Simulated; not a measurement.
In r²SCAN (plane waves, PAW), Sc in the hcp (Mg type) structure (P6_3/mmc) relaxes to a = 3.289 Å, c = 5.335 Å. Sc has 12 nearest neighbours from 3.27 Å (anticuboctahedral).

Electronic character: metallic (no gap). The magnetic state found is ferromagnetic. The net moment is 0.68 μB per atom.

The bulk modulus is 56.8 GPa. The relaxed-ion elastic constants in GPa are C11 = 106, C12 = 43.1, C13 = 23.1, C33 = 120, C44 = 34.9. The elastic constants imply a Debye temperature near 392 K.

Measured, for comparison: V (Å³/atom) 24.77 [static lattice; 0 K; as given in K. Lejaeghere, V. Van Speybroeck, G. Van Oost et al., Critical reviews in solid state and materials sciences (2013), arXiv:1204.2733] against 24.99; B₀ (GPa) 55.6 [static lattice; 0 K; sources disagree; as given in Vázquez-Parga, Fernández-Martínez, Viñes, J. Chem. Theory Comput. (2023), doi:10.1021/acs.jctc.3c00612] against 56.8; C11 (GPa) 99.0 [temperature not stated; as given in Michael J. Mehl, Dimitrios A. Papaconstantopoulos, Physical review. B, Condensed matter (1996), arXiv:mtrl-th/9602003] against 106. The calculation is for a static lattice.

The r²SCAN relaxation kept the symmetry of its start. Spin order of the final state: ferromagnetic, chosen from 5 collinear starts compared on coarse meshes (ties went to the first, and starts can fall back to one state), not a proven ground state. Other orbital occupations within this spin state were not tried. As this level gives no gap, shear constants depend on the k-mesh and smearing (Fermi–Dirac, 0.1 eV here). Axis ratios of metals converge slowly with the k-mesh, so a and c are less sure than the volume.

Potentials: the earlier of the program's two PAW sets. The files were generated under PBE; for other functionals the program regenerates the frozen cores, and for LDA and PBEsol the local potential too.
